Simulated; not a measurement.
# CH3B (triplet): correlated methods under varied settings at distance B1–C2 = 1.511 Å, part 2 of 2

Gaussian basis; the settings change from run to run. The steps go on from the part before.

## 6. CASCI(10,6)/STO-3G

in.yaml

```yaml
crystal:
  periodic: [false, false, false]
  atoms:
    - {symbol: B, position_ang: [0.000000, -0.166725, 0.821814]}
    - {symbol: C, position_ang: [0.000000, 0.069000, -0.670687]}
    - {symbol: H, position_ang: [0.000000, 0.643783, 1.698084]}
    - {symbol: H, position_ang: [0.000000, 1.062299, -1.123373]}
    - {symbol: H, position_ang: [0.000000, -0.740028, -1.397397]}
basis:
  gaussian: {orbitals: STO-3G}
magnetization: {spin_polarized: false, initial_magnetization: 2}
correlation: {active_space: {window: {electrons: 10, orbitals: 6}, fixed_orbitals: true, states: [{multiplicity: 3, weights: [1, 1, 1]}]}}
output: {forces: true}
```

Command:

```
$ dft run in.yaml --threads 1 --pin off --events-out ev --progress --plain --max-ram 2393MiB
```

Standard output:

```text
Functional definition: HF
  name "HF"
  cite "Fock, Z. Phys. 61, 126 (1930) doi:10.1007/BF01340294"
  parent pbe
  exchange = exact_x
  correlation = 0
206 factors; integrals over basis functions are off by at most 2.3e-8 eV
mean field evaluation 1: about -1723.2724 eV, gradient 1.1e1 eV
mean field evaluation 2: about -1723.3060 eV, gradient 1.1e1 eV
mean field evaluation 4: about -1724.5100 eV, gradient 8.2e-1 eV
mean field evaluation 8: about -1724.5171 eV, gradient 3.8e-5 eV
mean field -1724.51706377 eV, -63.3748331739 hartree, gradient 1.5e-6 eV, S^2 2.000000; 0 other end points of the search recorded, 0 dependent functions left out
reference -1724.51706377 eV, -63.3748331739 hartree; 8, 6 occupied and 5, 7 virtual orbitals, 206 factors
state -1724.51706377 eV, -63.3748331739 hartree
state -1718.17134298 eV, -63.1416322361 hartree
state -1716.27795946 eV, -63.0720516753 hartree
the calculation of the forces begins
Total energy: -1719.65545540 eV, -63.1961723618 hartree
Atom 0 at     0.000000    -0.166725     0.821814 Å, force     0.000000     0.084138    -1.277948 eV/Å
Atom 1 at     0.000000     0.069000    -0.670687 Å, force    -0.000000     0.063191     3.752857 eV/Å
Atom 2 at     0.000000     0.643783     1.698084 Å, force    -0.000000    -0.307900    -1.230854 eV/Å
Atom 3 at     0.000000     1.062299    -1.123373 Å, force    -0.000000     0.524262    -0.653069 eV/Å
Atom 4 at     0.000000    -0.740028    -1.397397 Å, force    -0.000000    -0.363690    -0.590985 eV/Å
Dipole moment:    -0.000000     0.014998    -0.304915 e Å
```

Wall time 0.12 s (1 thread of Arm Neoverse V2, shared host).

From the report: 10 determinants; active occupations (of the averaged states) 2.00, 2.00, 1.67, 1.67, 1.67, 1.00.

## 7. BCCD on ROHF/cc-pVDZ

Edit in.yaml of step 6 so:

```diff
@@ -9,5 +9,4 @@
 basis:
-  gaussian: {orbitals: STO-3G}
+  gaussian: {orbitals: cc-pVDZ}
 magnetization: {spin_polarized: false, initial_magnetization: 2}
-correlation: {active_space: {window: {electrons: 10, orbitals: 6}, fixed_orbitals: true, states: [{multiplicity: 3, weights: [1, 1, 1]}]}}
-output: {forces: true}
+correlation: {method: bccd, electrons: all}
```

Same command.

Standard output:

```text
Functional definition: HF
  name "HF"
  cite "Fock, Z. Phys. 61, 126 (1930) doi:10.1007/BF01340294"
  parent pbe
  exchange = exact_x
  correlation = 0
393 factors; integrals over basis functions are off by at most 1.1e-3 eV
mean field evaluation 1: about -1745.5326 eV, gradient 1.4e1 eV
mean field evaluation 2: about -1745.5331 eV, gradient 1.4e1 eV
mean field evaluation 4: about -1746.6919 eV, gradient 1.1e0 eV
mean field evaluation 8: about -1746.6974 eV, gradient 3.5e-4 eV
mean field evaluation 16: about -1746.6974 eV, gradient 2.3e-6 eV
mean field evaluation 32: about -1741.8657 eV, gradient 3.5e-1 eV
mean field -1746.69743782 eV, -64.1899468857 hartree, gradient 2.3e-6 eV, S^2 2.000000; 1 other end points of the search recorded, 0 dependent functions left out
determinant -1746.69743782 eV, -64.1899468857 hartree, with singles and doubles -1752.54347043 eV, -64.4047846218 hartree
determinant -1743.78777537 eV, -64.0830187630 hartree, with singles and doubles -1749.81293455 eV, -64.3044392787 hartree
reference -1746.69743782 eV, -64.1899468857 hartree; 8, 6 occupied and 35, 37 virtual orbitals, 393 factors
second order -4.92312341 eV of doubles, -0.05715388 eV of singles
cycle   1  -5.84351978 eV  change    2.5e-3 eV  update   2.8e-3
cycle   2  -5.84296479 eV  change    5.5e-4 eV  update   6.6e-4
cycle   3  -5.84266277 eV  change    3.0e-4 eV  update   3.2e-4
cycle   4  -5.84264338 eV  change    1.9e-5 eV  update   1.1e-4
cycle   5  -5.84265443 eV  change   -1.1e-5 eV  update   3.8e-5
cycle   6  -5.84265143 eV  change    3.0e-6 eV  update   1.3e-5
Total energy: -1752.54008925 eV, -64.4046603656 hartree
```

Wall time 1.6 s (1 thread of Arm Neoverse V2, shared host).

From the report: correlation -5.8427 eV; largest double amplitude 0.03.

## 8. HF/6-31G*

Edit in.yaml of step 7 so:

```diff
@@ -9,4 +9,5 @@
 basis:
-  gaussian: {orbitals: cc-pVDZ}
-magnetization: {spin_polarized: false, initial_magnetization: 2}
-correlation: {method: bccd, electrons: all}
+  gaussian: {orbitals: "6-31G*"}
+magnetization: {spin_polarized: true, initial_magnetization: 2}
+hamiltonian: {xc: hf}
+output: {forces: true, orbitals: {seedname: orbitals}}
```

The command is unchanged.

Standard output:

```text
Functional definition: HF
  name "HF"
  cite "Fock, Z. Phys. 61, 126 (1930) doi:10.1007/BF01340294"
  parent pbe
  exchange = exact_x
  correlation = 0
380 factors; integrals over basis functions are off by at most 1.3e-3 eV
mean field evaluation 1: about -1745.3793 eV, gradient 1.1e1 eV
mean field evaluation 2: about -1745.3809 eV, gradient 1.1e1 eV
mean field evaluation 4: about -1746.5585 eV, gradient 1.2e0 eV
mean field evaluation 8: about -1746.5795 eV, gradient 4.9e-4 eV
mean field -1746.57950758 eV, -64.1856130294 hartree, gradient 1.3e-5 eV, S^2 2.006550; 0 other end points of the search recorded, 0 dependent functions left out
the calculation of the forces begins
reference -1746.57950758 eV, -64.1856130294 hartree; 8, 6 occupied and 28, 30 virtual orbitals, 380 factors
Total energy: -1746.57950758 eV, -64.1856130294 hartree
Atom 0 at     0.000000    -0.166725     0.821814 Å, force     0.000000    -0.150566     0.564994 eV/Å
Atom 1 at     0.000000     0.069000    -0.670687 Å, force     0.000000     0.282175    -0.817638 eV/Å
Atom 2 at     0.000000     0.643783     1.698084 Å, force    -0.000000    -0.014486    -0.172985 eV/Å
Atom 3 at     0.000000     1.062299    -1.123373 Å, force     0.000000    -0.382447     0.165476 eV/Å
Atom 4 at     0.000000    -0.740028    -1.397397 Å, force    -0.000000     0.265323     0.260153 eV/Å
Dipole moment:     0.000000     0.082167    -0.247305 e Å
```

Wall time 0.21 s (1 thread of Arm Neoverse V2, shared host).

From the report: ⟨S²⟩ of the determinant 2.007 (pure triplet: 2.00).

## 9. CCSDT on UHF/6-31G*

Edit in.yaml of step 8 so:

```diff
@@ -11,3 +11,3 @@
 magnetization: {spin_polarized: true, initial_magnetization: 2}
-hamiltonian: {xc: hf}
-output: {forces: true, orbitals: {seedname: orbitals}}
+correlation: {method: ccsdt, electrons: outside_noble_gas}
+scf: {lower_state_search: off}
```

Same command.

Standard output:

```text
Functional definition: HF
  name "HF"
  cite "Fock, Z. Phys. 61, 126 (1930) doi:10.1007/BF01340294"
  parent pbe
  exchange = exact_x
  correlation = 0
these checks for a lower state are left out or cut short: stability, starts, cluster_reference, orbital_swaps, neighbouring_geometries, increment
675 factors; integrals over basis functions are off by at most 1.8e-7 eV
mean field evaluation 1: about -1745.3793 eV, gradient 1.1e1 eV
mean field evaluation 2: about -1745.3809 eV, gradient 1.1e1 eV
mean field evaluation 4: about -1746.5585 eV, gradient 1.2e0 eV
mean field evaluation 8: about -1746.5795 eV, gradient 4.9e-4 eV
mean field -1746.57951100 eV, -64.1856131551 hartree, gradient 1.6e-6 eV, S^2 2.006550; 0 other end points of the search recorded, 0 dependent functions left out
2 core orbitals not correlated: weight in the atoms' cores, before any rotation towards them, 1.000 or more for the frozen orbitals, at most 0.000 for the correlated occupied ones
reference -1746.57951100 eV, -64.1856131551 hartree; 6, 4 occupied and 28, 30 virtual orbitals, 675 factors
second order -4.32971471 eV of doubles, -0.00000000 eV of singles
cycle   1  -4.88391346 eV  change   -5.5e-1 eV  update   6.0e-2
cycle   2  -5.20187904 eV  change   -3.2e-1 eV  update   2.5e-2
cycle   3  -5.25475111 eV  change   -5.3e-2 eV  update   1.1e-2
cycle   4  -5.25242350 eV  change    2.3e-3 eV  update   4.8e-3
cycle   5  -5.25292238 eV  change   -5.0e-4 eV  update   1.9e-3
cycle   6  -5.25283879 eV  change    8.4e-5 eV  update   6.7e-4
cycle   7  -5.25281539 eV  change    2.3e-5 eV  update   2.3e-4
cycle   8  -5.25293856 eV  change   -1.2e-4 eV  update   1.1e-4
cycle   9  -5.25292279 eV  change    1.6e-5 eV  update   4.6e-5
cycle  10  -5.25288714 eV  change    3.6e-5 eV  update   2.2e-5
cycle  11  -5.25289870 eV  change   -1.2e-5 eV  update   1.1e-5
cycle  12  -5.25290323 eV  change   -4.5e-6 eV  update   5.2e-6
cycle  13  -5.25290831 eV  change   -5.1e-6 eV  update   2.1e-6
cycle  14  -5.25290792 eV  change    3.9e-7 eV  update   8.8e-7
cycle  15  -5.25290721 eV  change    7.1e-7 eV  update   3.9e-7
Total energy: -1751.83241821 eV, -64.3786539346 hartree
Checks for a lower state left out: stability, starts, cluster_reference, orbital_swaps, neighbouring_geometries, increment
```

Wall time 4.5 s (1 thread of Arm Neoverse V2, shared host).

From the report: ⟨S²⟩ of the determinant 2.007 (pure triplet: 2.00); correlation -5.2529 eV; T1 0.013; largest double amplitude 0.03.

## 10. HF/cc-pVDZ

Edit in.yaml of step 9 so:

```diff
@@ -9,5 +9,6 @@
 basis:
-  gaussian: {orbitals: "6-31G*"}
-magnetization: {spin_polarized: true, initial_magnetization: 2}
-correlation: {method: ccsdt, electrons: outside_noble_gas}
+  gaussian: {orbitals: cc-pVDZ}
+magnetization: {spin_polarized: false, initial_magnetization: 2}
+hamiltonian: {xc: hf}
 scf: {lower_state_search: off}
+output: {forces: true, orbitals: {seedname: orbitals}}
```

Launched as before.

Standard output:

```text
Functional definition: HF
  name "HF"
  cite "Fock, Z. Phys. 61, 126 (1930) doi:10.1007/BF01340294"
  parent pbe
  exchange = exact_x
  correlation = 0
these checks for a lower state are left out or cut short: stability, starts, cluster_reference, orbital_swaps, neighbouring_geometries, increment
393 factors; integrals over basis functions are off by at most 1.1e-3 eV
mean field evaluation 1: about -1745.5326 eV, gradient 1.4e1 eV
mean field evaluation 2: about -1745.5331 eV, gradient 1.4e1 eV
mean field evaluation 4: about -1746.6919 eV, gradient 1.1e0 eV
mean field evaluation 8: about -1746.6974 eV, gradient 3.5e-4 eV
mean field -1746.69743782 eV, -64.1899468857 hartree, gradient 2.3e-6 eV, S^2 2.000000; 0 other end points of the search recorded, 0 dependent functions left out
the calculation of the forces begins
reference -1746.69743782 eV, -64.1899468857 hartree; 8, 6 occupied and 35, 37 virtual orbitals, 393 factors
Total energy: -1746.69743782 eV, -64.1899468857 hartree
Atom 0 at     0.000000    -0.166725     0.821814 Å, force    -0.000000    -0.273091     0.366647 eV/Å
Atom 1 at     0.000000     0.069000    -0.670687 Å, force    -0.000000     0.204039    -0.547221 eV/Å
Atom 2 at     0.000000     0.643783     1.698084 Å, force    -0.000000     0.132957     0.017176 eV/Å
Atom 3 at     0.000000     1.062299    -1.123373 Å, force     0.000000    -0.096764     0.075473 eV/Å
Atom 4 at     0.000000    -0.740028    -1.397397 Å, force     0.000000     0.032859     0.087924 eV/Å
Dipole moment:    -0.000000     0.115428    -0.273937 e Å
Checks for a lower state left out: stability, starts, cluster_reference, orbital_swaps, neighbouring_geometries, increment
```

Run time: 0.21 s. Hardware: 1 thread of Arm Neoverse V2, shared host.

## 11. All runs side by side

Where basis and cores are those of an earlier UCCSDT(Q)/cc-pVDZ run (-1752.6021 eV), and the state is the same kind, the miss against it is given. † marks a result that the program doubts.

| level | correlated | functions | energy (eV) | from UCCSDT(Q) (meV) | time |
| --- | --- | --- | --- | --- | --- |
| CCSDT(Q)/B on UHF/STO-3G (beside a point charge) | outside noble gas | 13 | -1726.9594 |  | 0.51 s |
| MRCISD+Q(relaxed)(2,3)/6-31G † | all | 24 | -1749.6712 |  | 0.39 s |
| NEVPT2(4,5)/cc-pVDZ (beside a point charge) † | valence | 43 | -1751.6733 |  | 1.4 s |
| BCCD(T) on UHF/STO-3G | valence | 13 | -1726.9557 |  | 0.27 s |
| CASCI(10,6)/STO-3G (mean of several states) |  | 13 | -1719.6555 |  | 0.12 s |
| BCCD on ROHF/cc-pVDZ | all | 43 | -1752.5401 |  | 1.6 s |
| HF/6-31G* |  | 36 | -1746.5795 |  | 0.21 s |
| CCSDT on UHF/6-31G* | outside noble gas | 36 | -1751.8324 |  | 4.5 s |
| HF/cc-pVDZ |  | 43 | -1746.6974 | 5904.7 | 0.21 s |

## 12. What came out

The summary covers parts 1 to 2.

| quantity | value |
| --- | --- |
| runs | 9 |
| quickest | CASCI(10,6)/STO-3G (mean of several states), 0.12 s |
| slowest | CCSDT on UHF/6-31G*, 4.5 s |

Total energies in different bases, with other cores or another treatment of relativity can't be set against each other. CCSDT on UHF/6-31G* took 37 times as long as CASCI(10,6)/STO-3G (mean of several states); the jobs differ in more than the method. Hartree-Fock, CASSCF and CASCI lack dynamic correlation by design.
